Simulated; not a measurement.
# CHF3O: vertical ionisation energy

Aim: the vertical ionisation energy of CHF3O, as cation minus neutral at the neutral's geometry, on several levels, and how well −ε(HOMO) stands in for it.

Method: unrestricted cation, the program's frozen cores in correlated methods; program: unnamed code, Gaussian basis.

Levels to be run: UKS PBE-D4/def2-TZVPP; UKS r2SCAN-D4/def2-TZVPP; UKS PBE0-D4/def2-TZVPP; UKS B3LYP-D4/def2-TZVPP; UKS wB97X-V/def2-TZVPP; UKS wB97M-V/def2-TZVPP; UKS B2PLYP/def2-TZVPP; UHF-CCSD(T)/def2-TZVPP; UHF-CCSD(T)/def2-QZVPP; extrapolation to the limit; then −ε(HOMO) from the neutral's earlier runs with LDA (SPW92), PBE-D4, revPBE-D4, BLYP-D4, r2SCAN-D4, B97M-V, PBE0-D4, B3LYP-D4, r2SCANh-D4, r2SCAN0-D4, HSE06-D4, BHLYP-D4, CAM-B3LYP-D4, LC-ωPBE, ωB97X-V, ωB97M-V.

### Step 1. Structure used throughout

All runs share one geometry, relaxed beforehand with PBE0-D4 in a triple-zeta def2 set.

SMILES `OC(F)(F)F`, 6 atoms, charge 0, spin multiplicity 1.

Atoms are counted from 1 here; the program's logs count them from 0.

Bond lengths: O1–C2 1.341 Å, O1–H6 0.964 Å, C2–F3 1.340 Å, C2–F4 1.319 Å, C2–F5 1.340 Å. Angles: C2–O1–H6 109.1°, O1–C2–F3 112.3°, O1–C2–F4 108.5°, O1–C2–F5 112.3°, F3–C2–F4 108.6°, F3–C2–F5 106.5°, F4–C2–F5 108.6°.

Coordinates:

```xyz
6

O    -0.2726    0.2277    1.0314
C     0.1252   -0.2133   -0.1706
F    -0.8885   -0.2923   -1.0433
F     0.6486   -1.4156   -0.0238
F     1.0443    0.5877   -0.7266
H    -0.6570    1.1059    0.9330
```

### Step 2. Cation, UKS PBE-D4/def2-TZVPP

Contents of in.yaml:

```yaml
crystal:
  periodic: [false, false, false]
  atoms:
    - {symbol: O, position_ang: [-0.272565, 0.227670, 1.031365]}
    - {symbol: C, position_ang: [0.125212, -0.213316, -0.170611]}
    - {symbol: F, position_ang: [-0.888477, -0.292342, -1.043321]}
    - {symbol: F, position_ang: [0.648614, -1.415566, -0.023827]}
    - {symbol: F, position_ang: [1.044262, 0.587690, -0.726628]}
    - {symbol: H, position_ang: [-0.657046, 1.105854, 0.933021]}
basis:
  gaussian: {orbitals: def2-TZVPP}
total_charge: 1
magnetization: {spin_polarized: true, initial_magnetization: 1}
hamiltonian: {xc: pbe, dispersion: d4}
```

Command:

```
dft run in.yaml --threads 2 --pin off --events-out ev --progress --plain --max-ram 32768MiB --backend cuda --devices 0, --max-vram 18GiB
```

The program printed:

```text
Functional definition: PBE
  name "PBE"
  cite "Perdew, Burke & Ernzerhof, Phys. Rev. Lett. 77, 3865 (1996) doi:10.1103/PhysRevLett.77.3865"
  parent pbe
  parameter kappa = 0.804
  parameter beta = 0.06672455060314922
  exchange = pbe_x(kappa = kappa, mu = beta*pi^2/3)
  correlation = pbe_c(beta = beta)
858 factors; their error is unknown
mean field evaluation 1: about -11225.5546 eV, gradient 5.2e1 eV
mean field evaluation 2: about -11207.2782 eV, gradient 9.0e1 eV
mean field evaluation 4: about -11230.9715 eV, gradient 2.0e1 eV
mean field evaluation 8: about -11232.5319 eV, gradient 3.7e0 eV
mean field evaluation 16: about -11232.5734 eV, gradient 1.8e-3 eV
mean field evaluation 32: about -11230.5925 eV, gradient 1.2e1 eV
mean field evaluation 64: about -11232.5218 eV, gradient 1.3e0 eV
mean field -11232.57336814 eV, -412.7894575674 hartree, gradient 3.3e-5 eV, S^2 0.752118; 8 other end points of the search recorded, 0 dependent functions left out
reference -11232.57338746 eV, -412.7894582774 hartree; 21, 20 occupied and 148, 149 virtual orbitals, 858 factors
Total energy: -11232.63689384 eV, -412.7917920940 hartree
```

It took 9 s on 1 × H100 (card shared with other runs) with 2 threads, shared host; peak host memory 0.8 GiB.

Less the neutral's -11245.5562 eV (earlier run), this gives 12.919 eV. ⟨S²⟩ = 0.752.

### Step 3. Cation, UKS r2SCAN-D4/def2-TZVPP

in.yaml: that of step 2 with these lines changed.

```diff
@@ -13,2 +13,2 @@
 magnetization: {spin_polarized: true, initial_magnetization: 1}
-hamiltonian: {xc: pbe, dispersion: d4}
+hamiltonian: {xc: r2scan, dispersion: d4}
```

Same command.

The program printed, cut to the lines that bear on the results:

```text
Functional definition: r2SCAN
  name "r2SCAN"
  cite "Furness, Kaplan, Ning, Perdew & Sun, J. Phys. Chem. Lett. 11, 8208 (2020) doi:10.1021/acs.jpclett.0c02405"
  cite "Furness, Kaplan, Ning, Perdew & Sun, J. Phys. Chem. Lett. 11, 9248 (2020) doi:10.1021/acs.jpclett.0c03077"
  parent r2scan
[...]
858 factors; their error is unknown
[...]
mean field -11238.45220583 eV, -413.0055008676 hartree, gradient 1.9e-5 eV, S^2 0.754758; 6 other end points of the search recorded, 0 dependent functions left out
reference -11238.45221104 eV, -413.0055010591 hartree; 21, 20 occupied and 148, 149 virtual orbitals, 858 factors
Total energy: -11238.46716843 eV, -413.0060507332 hartree
```

Run time: 7.5 s. Hardware: 1 × H100 (card shared with other runs) with 2 threads, shared host; peak host memory 0.84 GiB.

The neutral molecule at this level: -11251.6643 eV. Difference: 13.197 eV. ⟨S²⟩ = 0.755.

### Step 4. Cation, UKS PBE0-D4/def2-TZVPP

in.yaml: that of step 3 with these lines changed.

```diff
@@ -13,2 +13,2 @@
 magnetization: {spin_polarized: true, initial_magnetization: 1}
-hamiltonian: {xc: r2scan, dispersion: d4}
+hamiltonian: {xc: pbe0, dispersion: d4}
```

Same command.

The program printed:

```text
Functional definition: PBE0
  name "PBE0"
  cite "Adamo & Barone, J. Chem. Phys. 110, 6158 (1999) doi:10.1063/1.478522"
  cite "Perdew, Burke & Ernzerhof, Phys. Rev. Lett. 77, 3865 (1996) doi:10.1103/PhysRevLett.77.3865"
  parent pbe
  parameter a = 0.25
  parameter kappa = 0.804
  parameter beta = 0.06672455060314922
  exchange = (1 - a)*pbe_x(kappa = kappa, mu = beta*pi^2/3) + a*exact_x
  correlation = pbe_c(beta = beta)
858 factors; their error is unknown
mean field evaluation 1: about -11226.3641 eV, gradient 4.7e1 eV
mean field evaluation 2: about -11220.0606 eV, gradient 6.6e1 eV
mean field evaluation 4: about -11231.8539 eV, gradient 3.2e0 eV
mean field evaluation 8: about -11231.8996 eV, gradient 2.5e-1 eV
mean field evaluation 16: about -11231.9359 eV, gradient 3.1e-3 eV
mean field evaluation 32: about -11231.6847 eV, gradient 1.4e0 eV
mean field -11231.93593861 eV, -412.7660324641 hartree, gradient 2.1e-5 eV, S^2 0.755513; 4 other end points of the search recorded, 0 dependent functions left out
reference -11231.93595240 eV, -412.7660329710 hartree; 21, 20 occupied and 148, 149 virtual orbitals, 858 factors
Total energy: -11231.98758074 eV, -412.7679302776 hartree
```

Run time: 5.5 s. Hardware: 1 × H100 (card shared with other runs) with 2 threads, shared host; peak host memory 0.81 GiB.

Less the neutral's -11245.5030 eV (earlier run), this gives 13.515 eV. ⟨S²⟩ = 0.756.

### Step 5. Cation, UKS B3LYP-D4/def2-TZVPP

in.yaml: that of step 4 with these lines changed.

```diff
@@ -13,2 +13,2 @@
 magnetization: {spin_polarized: true, initial_magnetization: 1}
-hamiltonian: {xc: pbe0, dispersion: d4}
+hamiltonian: {xc: {name: B3LYP}, dispersion: d4}
```

Same command.

The program printed, cut to the lines that bear on the results:

```text
Functional definition: B3LYP
  name "B3LYP"
  cite "Stephens, Devlin, Chabalowski & Frisch, J. Phys. Chem. 98, 11623 (1994) doi:10.1021/j100096a001"
  cite "Becke, Phys. Rev. A 38, 3098 (1988) doi:10.1103/PhysRevA.38.3098"
  cite "Lee, Yang & Parr, Phys. Rev. B 37, 785 (1988) doi:10.1103/PhysRevB.37.785"
  cite "Vosko, Wilk & Nusair, Can. J. Phys. 58, 1200 (1980) doi:10.1139/p80-159"
[...]
858 factors; their error is unknown
[...]
mean field -11242.78530890 eV, -413.1647394685 hartree, gradient 1.4e-5 eV, S^2 0.754894; 4 other end points of the search recorded, 0 dependent functions left out
reference -11242.78545948 eV, -413.1647450023 hartree; 21, 20 occupied and 148, 149 virtual orbitals, 858 factors
Total energy: -11242.88745818 eV, -413.1684933853 hartree
```

It took 6.5 s on 1 × H100 (card shared with other runs) with 2 threads, shared host; peak host memory 0.81 GiB.

Less the neutral's -11256.4456 eV (earlier run), this gives 13.558 eV. ⟨S²⟩ = 0.755.

### Step 6. Cation, UKS wB97X-V/def2-TZVPP

in.yaml: that of step 5 with these lines changed.

```diff
@@ -13,2 +13,2 @@
 magnetization: {spin_polarized: true, initial_magnetization: 1}
-hamiltonian: {xc: {name: B3LYP}, dispersion: d4}
+hamiltonian: {xc: {name: wB97X-V}}
```

The command is unchanged.

The program printed, cut to the lines that bear on the results:

```text
Functional definition: wB97X-V
  name "wB97X-V"
  cite "Mardirossian & Head-Gordon, Phys. Chem. Chem. Phys. 16, 9904 (2014) doi:10.1039/C3CP54374A"
  cite "Becke, J. Chem. Phys. 107, 8554 (1997) doi:10.1063/1.475007"
  cite "Vydrov & Van Voorhis, J. Chem. Phys. 133, 244103 (2010) doi:10.1063/1.3521275"
[...]
      + integral(e_c_pw_opposite_spin*poly(b97_u_opposite, cos0, cos1)) + vv10(b, c)
858 factors; their error is unknown
168 factors; integrals over basis functions are off by at most 5.0e-6 eV
[...]
mean field -11239.04018105 eV, -413.0271085585 hartree, gradient 6.9e-5 eV, S^2 0.754958; 4 other end points of the search recorded, 0 dependent functions left out
reference -11239.04018014 eV, -413.0271085250 hartree; 21, 20 occupied and 148, 149 virtual orbitals, 858 factors
Total energy: -11239.04018014 eV, -413.0271085250 hartree
```

Wall time 9 s (1 × H100 (card shared with other runs) with 2 threads, shared host); peak host memory 0.87 GiB.

Less the neutral's -11252.7321 eV (earlier run), this gives 13.692 eV. ⟨S²⟩ = 0.755.

### Step 7. Cation, UKS wB97M-V/def2-TZVPP

in.yaml: that of step 6 with these lines changed.

```diff
@@ -13,2 +13,2 @@
 magnetization: {spin_polarized: true, initial_magnetization: 1}
-hamiltonian: {xc: {name: wB97X-V}}
+hamiltonian: {xc: {name: wB97M-V}}
```

The command is unchanged.

The program printed, cut to the lines that bear on the results:

```text
Functional definition: wB97M-V
  name "wB97M-V"
  cite "Mardirossian & Head-Gordon, J. Chem. Phys. 144, 214110 (2016) doi:10.1063/1.4952647"
  cite "Becke, J. Chem. Phys. 107, 8554 (1997) doi:10.1063/1.475007"
  cite "Vydrov & Van Voorhis, J. Chem. Phys. 133, 244103 (2010) doi:10.1063/1.3521275"
  # Of w^i u^j: cxij and so on, Table III.
[...]
  gx(w, u) = 1 - cx + cx01*u + cx10*w
  gss(w, u) = css00 + css04*u^4 + css10*w + css20*w^2 + css43*w^4*u^3
  gos(w, u) = cos00 + cos10*w + (cos20 + cos21*u)*w^2 + (cos60 + cos61*u)*w^6
[...]
      + integral(e_c_pw_mod_opposite_spin*gos(b97_w_opposite, b97_u_opposite)) + vv10(b, c)
858 factors; their error is unknown
168 factors; integrals over basis functions are off by at most 5.0e-6 eV
[...]
mean field -11240.06930148 eV, -413.0649280367 hartree, gradient 6.1e-5 eV, S^2 0.754728; 4 other end points of the search recorded, 0 dependent functions left out
reference -11240.06932412 eV, -413.0649288688 hartree; 21, 20 occupied and 148, 149 virtual orbitals, 858 factors
Total energy: -11240.06932412 eV, -413.0649288688 hartree
```

It took 11 s on 1 × H100 (card shared with other runs) with 2 threads, shared host; peak host memory 0.91 GiB.

The neutral molecule at this level: -11253.7468 eV. Difference: 13.677 eV. ⟨S²⟩ = 0.755.

### Step 8. Cation, UKS B2PLYP (frozen core)/def2-TZVPP

in.yaml: that of step 7 with these lines changed.

```diff
@@ -13,2 +13,2 @@
 magnetization: {spin_polarized: true, initial_magnetization: 1}
-hamiltonian: {xc: {name: wB97M-V}}
+hamiltonian: {xc: {name: B2PLYP}}
```

The command is unchanged.

The program printed, cut to the lines that bear on the results:

```text
Functional definition: B2PLYP
  name "B2PLYP"
  cite "Grimme, J. Chem. Phys. 124, 034108 (2006) doi:10.1063/1.2148954"
  cite "Becke, Phys. Rev. A 38, 3098 (1988) doi:10.1103/PhysRevA.38.3098"
  cite "Lee, Yang & Parr, Phys. Rev. B 37, 785 (1988) doi:10.1103/PhysRevB.37.785"
[...]
1124 factors; integrals over basis functions are off by at most 8.9e-4 eV
[...]
mean field -11226.69649786 eV, -412.5734865680 hartree, gradient 6.1e-6 eV, S^2 0.756316; 2 other end points of the search recorded, 0 dependent functions left out
5 core orbitals not correlated: weight in the atoms' cores, before any rotation towards them, 1.000 or more for the frozen orbitals, at most 0.000 for the correlated occupied ones
reference -11226.69659206 eV, -412.5734900299 hartree; 16, 15 occupied and 148, 149 virtual orbitals, 1124 factors
second order -35.38304858 eV of doubles, -0.00000000 eV of singles
Total energy: -11236.25001518 eV, -412.9245718539 hartree
```

Run time: 9 s. Hardware: 1 × H100 (card shared with other runs) with 2 threads, shared host; peak host memory 0.93 GiB.

The neutral molecule at this level: -11249.9947 eV. Difference: 13.745 eV. ⟨S²⟩ = 0.756.

### Step 9. Cation, UHF-CCSD(T)/def2-TZVPP

in.yaml: that of step 8 with these lines changed.

```diff
@@ -13,2 +13,3 @@
 magnetization: {spin_polarized: true, initial_magnetization: 1}
-hamiltonian: {xc: {name: B2PLYP}}
+correlation: {method: ccsd_t}
+scf: {omitted_lower_state_checks: [cluster_reference]}
```

The command is unchanged.

The program printed, cut to the lines that bear on the results:

```text
Functional definition: HF
  name "HF"
  cite "Fock, Z. Phys. 61, 126 (1930) doi:10.1007/BF01340294"
  parent pbe
[...]
1124 factors; integrals over basis functions are off by at most 8.9e-4 eV
[...]
mean field -11194.05407598 eV, -411.3738996899 hartree, gradient 2.5e-6 eV, S^2 0.758382; 0 other end points of the search recorded, 0 dependent functions left out
5 core orbitals not correlated: weight in the atoms' cores, before any rotation towards them, 1.000 or more for the frozen orbitals, at most 0.000 for the correlated occupied ones
reference -11194.05407598 eV, -411.3738996899 hartree; 16, 15 occupied and 148, 149 virtual orbitals, 1124 factors
second order -29.42082067 eV of doubles, -0.00000000 eV of singles
cycle   1  -29.07053819 eV  change    3.5e-1 eV  update   1.2e-1
[...]
cycle  16  -29.88100285 eV  change   -1.5e-6 eV  update   2.1e-5
perturbative correction -0.99035245 eV, -0.0363947813 hartree
Total energy: -11224.92543128 eV, -412.5084010717 hartree
Checks for a lower state left out: cluster_reference
```

It took 8.1 s on 1 × H100 (card shared with other runs) with 2 threads, shared host; peak host memory 0.83 GiB.

The neutral molecule at this level: -11238.6970 eV. Difference: 13.772 eV. ⟨S²⟩ = 0.758. T1 = 0.025 (report).

### Step 10. Cation, UHF-CCSD(T)/def2-QZVPP

in.yaml: that of step 9 with these lines changed.

```diff
@@ -10,3 +10,3 @@
 basis:
-  gaussian: {orbitals: def2-TZVPP}
+  gaussian: {orbitals: "def2-QZVPP.json"}
 total_charge: 1
```

Same command.

The program printed, cut to the lines that bear on the results:

```text
Functional definition: HF
  name "HF"
  cite "Fock, Z. Phys. 61, 126 (1930) doi:10.1007/BF01340294"
  parent pbe
[...]
2013 factors; integrals over basis functions are off by at most 7.0e-4 eV
[...]
mean field -11194.54911651 eV, -411.3920920938 hartree, gradient 2.8e-6 eV, S^2 0.758500; 0 other end points of the search recorded, 0 dependent functions left out
5 core orbitals not correlated: weight in the atoms' cores, before any rotation towards them, 1.000 or more for the frozen orbitals, at most 0.000 for the correlated occupied ones
reference -11194.54911651 eV, -411.3920920938 hartree; 16, 15 occupied and 294, 295 virtual orbitals, 2013 factors
second order -32.09575554 eV of doubles, -0.00000000 eV of singles
cycle   1  -31.47449688 eV  change    6.2e-1 eV  update   1.2e-1
[...]
cycle  16  -32.30308057 eV  change    6.5e-6 eV  update   2.0e-5
perturbative correction -1.15434224 eV, -0.0424212949 hartree
Total energy: -11228.00653933 eV, -412.6216297040 hartree
Checks for a lower state left out: cluster_reference
```

Run time: 35 s. Hardware: 1 × H100 (card shared with other runs) with 2 threads, shared host; peak host memory 1.5 GiB.

Less the neutral's -11241.9045 eV (earlier run), this gives 13.898 eV. ⟨S²⟩ = 0.758. T1 = 0.025 (report).

### Step 11. Extrapolating to the complete basis

This step is arithmetic on the last runs, with X = 3 and 4: exp(−7.88√X) for Hartree-Fock, X^−2.97 for correlation.

```tsv
level	energy at the limit (eV)
HF	-11194.6173
MP2	-11228.6945
CCSD	-11228.7145
CCSD(T)	-11229.9903
```

The neutral's limit, from its own earlier runs, is -11243.9872 eV.

### Step 12. The ladder

Differences are taken before rounding.

```tsv
method	ionisation energy (eV)	from CCSD(T)/CBS (eV)	time
PBE-D4	12.92	-1.08	12 s
r2SCAN-D4	13.20	-0.80	13 s
PBE0-D4	13.52	-0.48	10 s
B3LYP-D4	13.56	-0.44	10 s
ωB97X-V	13.69	-0.30	15 s
ωB97M-V	13.68	-0.32	15 s
B2PLYP	13.74	-0.25	12 s
HF/def2-TZVPP	12.62	-1.38	
MP2/def2-TZVPP	14.11	+0.12	
CCSD/def2-TZVPP	13.77	-0.22	
CCSD(T)/def2-TZVPP	13.77	-0.23	13 s
CCSD(T)/CBS	14.00	0	66 s
```

Among the levels timed on like hardware and quicker than the yardstick, those that no quicker one beats, quickest first: B3LYP-D4 (10 s, -0.44 eV); B2PLYP (12 s, -0.25 eV); CCSD(T)/def2-TZVPP (13 s, -0.23 eV). Runs this short are mostly start-up, so their order is noise.

Times add the cation's run and the neutral's; HF, MP2 and CCSD come out of the CCSD(T) runs.

For comparison, −ε(HOMO) of the neutral from earlier runs:

```tsv
functional	−ε(HOMO) (eV)	by energy difference (eV)
LDA (SPW92)	8.82	
PBE-D4	8.57	12.92
revPBE-D4	8.48	
BLYP-D4	8.52	
r2SCAN-D4	9.06	13.20
B97M-V	9.21	
PBE0-D4	10.57	13.52
B3LYP-D4	10.28	13.56
r2SCANh-D4	9.80	
r2SCAN0-D4	10.92	
HSE06-D4	10.15	
BHLYP-D4	12.54	
CAM-B3LYP-D4	12.16	
LC-ωPBE	13.50	
ωB97X-V	13.15	13.69
ωB97M-V	13.09	13.68
```

### Step 13. What came out

| quantity | value |
| --- | --- |
| ionisation energy, CCSD(T)/CBS | 14.00 eV |
| nearest functional by difference | B2PLYP (-0.25 eV) |
| nearest −ε(HOMO) | LC-ωPBE (-0.50 eV) |
| −ε(HOMO) of PBE | 8.57 eV |
| T1 of the cation | 0.025 |

**Reading.** By cation minus neutral, the functionals miss by 1.08 eV at most. The PBE orbital energy is 5.4 eV too small: a semilocal HOMO is no ionisation energy. Among orbital estimates LC-ωPBE comes nearest. Hartree-Fock falls 1.38 eV short, as the neutral has more correlation energy than the cation. The cation may have settled in a state other than its lowest; no search over hole states beyond the program's own was made.

CCSD(T)/def2-TZVPP reaches 0.23 eV from the reference in 13 s, where CCSD(T)/CBS took 66 s.

Hardware used for the timed runs behind this: 2 threads (processor not recorded), plus one NVIDIA H100 GPU for 11 of the runs. Some GPUs were shared, and the program was a development build.
